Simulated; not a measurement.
# SiNH+ (doublet): the correlation ladder, cc-pVDZ

How much of the correlation energy of SiNH+ (doublet) does each wave-function method recover here?

Program: an electronic-structure code, Gaussian basis. Level of theory: cc-pVDZ, core rule «outside noble gas», up to 6 orbitals frozen. These are calculated values, not measurements.

The runs, in order: UHF; CCSD(T) on ROHF; CCSD(T) on UHF; BCCD(T) on ROHF; CISD; CCSDT(Q) on ROHF; CCSDT(Q) on UHF; CCSDTQ on ROHF; CCSDTQ on UHF; CASSCF and MRCISD+Q, 9 electrons in 9 orbitals; CASSCF and NEVPT2, 9 electrons in 9 orbitals.

6 further runs of the same task are left out: 2 for a known fault of the program, 4 set aside as unsound or not needed.

**1. The geometry**

The geometry is a PBE0/def2-TZVP stationary point (not a proven minimum) of the parent state, kept for this charge and spin.

3 atoms, charge 1, spin multiplicity 2.

Atoms are counted from 1 here; the program's logs count them from 0.

Bond lengths: Si1–N2 1.557 Å, Si1–H3 1.487 Å. Angles: N2–Si1–H3 180.0°.

Coordinates:

| atom | x (Å) | y (Å) | z (Å) |
| --- | --- | --- | --- |
| Si1 | 0.00000 | 0.00000 | 0.02326 |
| N2 | 0.00000 | 0.00000 | -1.53367 |
| H3 | 0.00000 | 0.00000 | 1.51041 |

In the tables R marks a restricted open-shell determinant and U an unrestricted one; 'valence' is the active space of 9 electrons in 9 orbitals; energies count from the table's Hartree-Fock row.

**2. UHF**

in.yaml

```yaml
crystal:
  periodic: [false, false, false]
  atoms:
    - {symbol: Si, position_ang: [0.000000, 0.000000, 0.023261]}
    - {symbol: N, position_ang: [0.000000, 0.000000, -1.533674]}
    - {symbol: H, position_ang: [0.000000, 0.000000, 1.510413]}
basis:
  gaussian: {orbitals: cc-pVDZ}
total_charge: 1
magnetization: {spin_polarized: true, initial_magnetization: 1}
hamiltonian: {xc: hf}
output: {orbitals: {seedname: orbitals}}
```

Run with:

```sh
$ dft run in.yaml --threads 1 --pin off --events-out ev --progress --plain --max-ram 4096MiB --backend cpu
```

Output:

```text
Functional definition: HF
  name "HF"
  cite "Fock, Z. Phys. 61, 126 (1930) doi:10.1007/BF01340294"
  parent pbe
  exchange = exact_x
  correlation = 0
363 factors; integrals over basis functions are off by at most 1.3e-3 eV
mean field evaluation 1: about -9340.3047 eV, gradient 3.5e1 eV
mean field evaluation 2: about -9340.3080 eV, gradient 3.5e1 eV
mean field evaluation 4: about -9346.9598 eV, gradient 2.7e0 eV
mean field evaluation 8: about -9347.0695 eV, gradient 4.3e-1 eV
mean field evaluation 16: about -9347.1658 eV, gradient 4.1e-4 eV
mean field evaluation 32: about -9346.2913 eV, gradient 1.4e0 eV
mean field evaluation 64: about -9347.0924 eV, gradient 4.3e-1 eV
mean field evaluation 96: about -9344.1364 eV, gradient 9.4e-1 eV
mean field evaluation 128: about -9344.7027 eV, gradient 9.8e0 eV
mean field evaluation 160: about -9347.0647 eV, gradient 4.3e-1 eV
mean field -9347.16579050 eV, -343.5020070642 hartree, gradient 1.8e-5 eV, S^2 1.068556; 3 other end points of the search recorded, 0 dependent functions left out
reference -9347.16579050 eV, -343.5020070642 hartree; 11, 10 occupied and 26, 27 virtual orbitals, 363 factors
Total energy: -9347.16579050 eV, -343.5020070642 hartree
```

Wall time 0.67 s (1 thread of AMD EPYC 7R13, shared host).

From the report: ⟨S²⟩ of the determinant 1.069 (pure doublet: 0.75).

**3. CCSD(T) on ROHF**

Edit in.yaml of step 2 so:

```diff
@@ -9,4 +9,3 @@
 total_charge: 1
-magnetization: {spin_polarized: true, initial_magnetization: 1}
-hamiltonian: {xc: hf}
-output: {orbitals: {seedname: orbitals}}
+magnetization: {spin_polarized: false, initial_magnetization: 1}
+correlation: {method: ccsd_t, electrons: outside_noble_gas}
```

Same command.

Output, shortened:

```text
Functional definition: HF
  name "HF"
  cite "Fock, Z. Phys. 61, 126 (1930) doi:10.1007/BF01340294"
  parent pbe
[...]
363 factors; integrals over basis functions are off by at most 1.3e-3 eV
[...]
mean field -9346.96156325 eV, -343.4945018513 hartree, gradient 1.0e-6 eV, S^2 0.750000; 6 other end points of the search recorded, 0 dependent functions left out
[...]
determinant -9346.96156325 eV, -343.4945018513 hartree, with singles and doubles -9353.41092189 eV, -343.7315114097 hartree
determinant -9345.83385012 eV, -343.4530591583 hartree, with singles and doubles -9352.61745926 eV, -343.7023521962 hartree
6 core orbitals not correlated: weight in the atoms' cores, before any rotation towards them, 1.000 or more for the frozen orbitals, at most 0.000 for the correlated occupied ones
reference -9346.96156325 eV, -343.4945018513 hartree; 5, 4 occupied and 26, 27 virtual orbitals, 363 factors
second order -5.79032297 eV of doubles, -0.05021311 eV of singles
cycle   1  -6.45066386 eV  change   -1.3e-3 eV  update   1.8e-3
[...]
cycle   9  -6.45244214 eV  change    1.6e-6 eV  update   5.0e-6
perturbative correction -0.29875733 eV, -0.0109791295 hartree
Total energy: -9353.71276272 eV, -343.7426038557 hartree
```

Run time: 2.1 s. Hardware: 1 thread of AMD EPYC 7R13, shared host.

From the report: correlation -6.7512 eV; T1 0.034; largest double amplitude 0.11.

**4. CCSD(T) on UHF**

Edit in.yaml of step 3 so:

```diff
@@ -9,3 +9,3 @@
 total_charge: 1
-magnetization: {spin_polarized: false, initial_magnetization: 1}
+magnetization: {spin_polarized: true, initial_magnetization: 1}
 correlation: {method: ccsd_t, electrons: outside_noble_gas}
```

Launched as before.

Output, shortened:

```text
Functional definition: HF
  name "HF"
  cite "Fock, Z. Phys. 61, 126 (1930) doi:10.1007/BF01340294"
  parent pbe
[...]
363 factors; integrals over basis functions are off by at most 1.3e-3 eV
[...]
mean field -9347.16579050 eV, -343.5020070642 hartree, gradient 2.1e-6 eV, S^2 1.068556; 14 other end points of the search recorded, 0 dependent functions left out
determinant -9347.16579050 eV, -343.5020070642 hartree, with singles and doubles -9353.41045832 eV, -343.7314943738 hartree
determinant -9346.41027919 eV, -343.4742425359 hartree, with singles and doubles -9352.60254948 eV, -343.7018042717 hartree
determinant -9344.15781153 eV, -343.3914658761 hartree, with singles and doubles -9349.17201699 eV, -343.5757345281 hartree
determinant -9344.02010362 eV, -343.3864052036 hartree, with singles and doubles -9349.20832801 eV, -343.5770689335 hartree
6 core orbitals not correlated: weight in the atoms' cores, before any rotation towards them, 1.000 or more for the frozen orbitals, at most 0.000 for the correlated occupied ones
reference -9347.16579050 eV, -343.5020070642 hartree; 5, 4 occupied and 26, 27 virtual orbitals, 363 factors
second order -5.13812435 eV of doubles, -0.00000000 eV of singles
cycle   1  -6.24840859 eV  change   -3.7e-3 eV  update   4.2e-3
[...]
cycle   9  -6.25806791 eV  change   -2.4e-7 eV  update   7.4e-6
perturbative correction -0.26822322 eV, -0.0098570217 hartree
Total energy: -9353.69208163 eV, -343.7418438398 hartree
```

Wall time 6 s (1 thread of AMD EPYC 7R13, shared host).

From the report: ⟨S²⟩ of the determinant 1.069 (pure doublet: 0.75); correlation -6.5263 eV; T1 0.074; largest double amplitude 0.12.

**5. BCCD(T) on ROHF**

Edit in.yaml of step 4 so:

```diff
@@ -9,3 +9,3 @@
 total_charge: 1
-magnetization: {spin_polarized: true, initial_magnetization: 1}
-correlation: {method: ccsd_t, electrons: outside_noble_gas}
+magnetization: {spin_polarized: false, initial_magnetization: 1}
+correlation: {method: bccd_t, electrons: outside_noble_gas}
```

Launched as before.

Output, shortened:

```text
Functional definition: HF
  name "HF"
  cite "Fock, Z. Phys. 61, 126 (1930) doi:10.1007/BF01340294"
  parent pbe
[...]
363 factors; integrals over basis functions are off by at most 1.3e-3 eV
[...]
mean field -9346.96156325 eV, -343.4945018513 hartree, gradient 1.0e-6 eV, S^2 0.750000; 6 other end points of the search recorded, 0 dependent functions left out
[...]
determinant -9346.96156325 eV, -343.4945018513 hartree, with singles and doubles -9353.41092189 eV, -343.7315114097 hartree
determinant -9345.83385012 eV, -343.4530591583 hartree, with singles and doubles -9352.61745926 eV, -343.7023521962 hartree
6 core orbitals not correlated: weight in the atoms' cores, before any rotation towards them, 1.000 or more for the frozen orbitals, at most 0.000 for the correlated occupied ones
reference -9346.96156325 eV, -343.4945018513 hartree; 5, 4 occupied and 26, 27 virtual orbitals, 363 factors
second order -5.79032297 eV of doubles, -0.05021311 eV of singles
cycle   1  -6.39770182 eV  change    5.2e-2 eV  update   3.0e-2
[...]
cycle  13  -6.41072990 eV  change    3.8e-6 eV  update   3.5e-6
perturbative correction -0.33371017 eV, -0.0122636225 hartree
Total energy: -9353.70600332 eV, -343.7423554524 hartree
```

It took 3.2 s on 1 thread of AMD EPYC 7R13, shared host.

From the report: correlation -6.7444 eV; largest double amplitude 0.11.

**6. CISD**

Edit in.yaml of step 5 so:

```diff
@@ -10,2 +10,2 @@
 magnetization: {spin_polarized: false, initial_magnetization: 1}
-correlation: {method: bccd_t, electrons: outside_noble_gas}
+correlation: {active_space: {ras: {orbitals: [4, 1, 26], electrons: 9, max_holes: 2, max_particles: 2}, fixed_orbitals: true}}
```

Launched as before.

Output:

```text
Functional definition: HF
  name "HF"
  cite "Fock, Z. Phys. 61, 126 (1930) doi:10.1007/BF01340294"
  parent pbe
  exchange = exact_x
  correlation = 0
363 factors; integrals over basis functions are off by at most 1.3e-3 eV
mean field evaluation 1: about -9340.4044 eV, gradient 4.7e1 eV
mean field evaluation 2: about -9340.4076 eV, gradient 4.7e1 eV
mean field evaluation 4: about -9346.7164 eV, gradient 4.8e0 eV
mean field evaluation 8: about -9346.9616 eV, gradient 9.5e-2 eV
mean field evaluation 16: about -9346.9630 eV, gradient 3.3e-3 eV
mean field evaluation 32: about -9341.8096 eV, gradient 1.0e0 eV
mean field -9346.96156325 eV, -343.4945018513 hartree, gradient 1.0e-6 eV, S^2 0.750000; 5 other end points of the search recorded, 0 dependent functions left out
reference -9346.96156325 eV, -343.4945018513 hartree; 11, 10 occupied and 26, 27 virtual orbitals, 363 factors
state -9352.96479988 eV, -343.7151167283 hartree
Total energy: -9352.96479988 eV, -343.7151167283 hartree
```

It took 1.2 s on 1 thread of AMD EPYC 7R13, shared host.

From the report: 8,097 determinants.

**7. CCSDT(Q) on ROHF**

Edit in.yaml of step 6 so:

```diff
@@ -10,2 +10,2 @@
 magnetization: {spin_polarized: false, initial_magnetization: 1}
-correlation: {active_space: {ras: {orbitals: [4, 1, 26], electrons: 9, max_holes: 2, max_particles: 2}, fixed_orbitals: true}}
+correlation: {method: ccsdt_q, electrons: outside_noble_gas}
```

Same command.

Output, shortened:

```text
Functional definition: HF
  name "HF"
  cite "Fock, Z. Phys. 61, 126 (1930) doi:10.1007/BF01340294"
  parent pbe
[...]
663 factors; integrals over basis functions are off by at most 1.2e-7 eV
[...]
mean field -9346.96163837 eV, -343.4945046121 hartree, gradient 1.0e-6 eV, S^2 0.750000; 6 other end points of the search recorded, 0 dependent functions left out
[...]
determinant -9346.96163837 eV, -343.4945046121 hartree, with singles and doubles -9353.41099064 eV, -343.7315139363 hartree
determinant -9345.83392820 eV, -343.4530620274 hartree, with singles and doubles -9352.61752437 eV, -343.7023545887 hartree
6 core orbitals not correlated: weight in the atoms' cores, before any rotation towards them, 1.000 or more for the frozen orbitals, at most 0.000 for the correlated occupied ones
reference -9346.96163837 eV, -343.4945046121 hartree; 5, 4 occupied and 26, 27 virtual orbitals, 663 factors
second order -5.79033526 eV of doubles, -0.05021289 eV of singles
cycle   1  -6.04764569 eV  change   -2.1e-1 eV  update   1.3e-1
[...]
cycle  22  -6.79284433 eV  change    8.5e-8 eV  update   7.7e-7
perturbative correction -0.03024321 eV, -0.0011114173 hartree
Total energy: -9353.78472591 eV, -343.7452484541 hartree
```

Run time: 11 s. Hardware: 1 thread of AMD EPYC 7R13, shared host.

From the report: correlation -6.8231 eV; T1 0.035; largest double amplitude 0.13.

**8. CCSDT(Q) on UHF**

Edit in.yaml of step 7 so:

```diff
@@ -9,3 +9,3 @@
 total_charge: 1
-magnetization: {spin_polarized: false, initial_magnetization: 1}
+magnetization: {spin_polarized: true, initial_magnetization: 1}
 correlation: {method: ccsdt_q, electrons: outside_noble_gas}
```

Same command.

Output, shortened:

```text
Functional definition: HF
  name "HF"
  cite "Fock, Z. Phys. 61, 126 (1930) doi:10.1007/BF01340294"
  parent pbe
[...]
663 factors; integrals over basis functions are off by at most 1.2e-7 eV
[...]
mean field -9347.16586500 eV, -343.5020098020 hartree, gradient 2.2e-6 eV, S^2 1.068558; 15 other end points of the search recorded, 0 dependent functions left out
determinant -9347.16586500 eV, -343.5020098020 hartree, with singles and doubles -9353.41052775 eV, -343.7314969256 hartree
determinant -9346.41035977 eV, -343.4742454972 hartree, with singles and doubles -9352.60261526 eV, -343.7018066891 hartree
determinant -9344.15789909 eV, -343.3914690938 hartree, with singles and doubles -9349.17210248 eV, -343.5757376695 hartree
determinant -9344.02019352 eV, -343.3864085075 hartree, with singles and doubles -9349.20842189 eV, -343.5770723832 hartree
6 core orbitals not correlated: weight in the atoms' cores, before any rotation towards them, 1.000 or more for the frozen orbitals, at most 0.000 for the correlated occupied ones
reference -9347.16586500 eV, -343.5020098020 hartree; 5, 4 occupied and 26, 27 virtual orbitals, 663 factors
second order -5.13813293 eV of doubles, -0.00000000 eV of singles
cycle   1  -5.57540139 eV  change   -4.4e-1 eV  update   1.2e-1
[...]
cycle  25  -6.59121913 eV  change   -1.4e-7 eV  update   2.1e-7
perturbative correction -0.04136394 eV, -0.0015200969 hartree
Total energy: -9353.79844807 eV, -343.7457527343 hartree
```

It took 13 s on 1 thread of AMD EPYC 7R13, shared host.

From the report: ⟨S²⟩ of the determinant 1.069 (pure doublet: 0.75); correlation -6.6326 eV; T1 0.081; largest double amplitude 0.14.

[end of part 1 of 2]
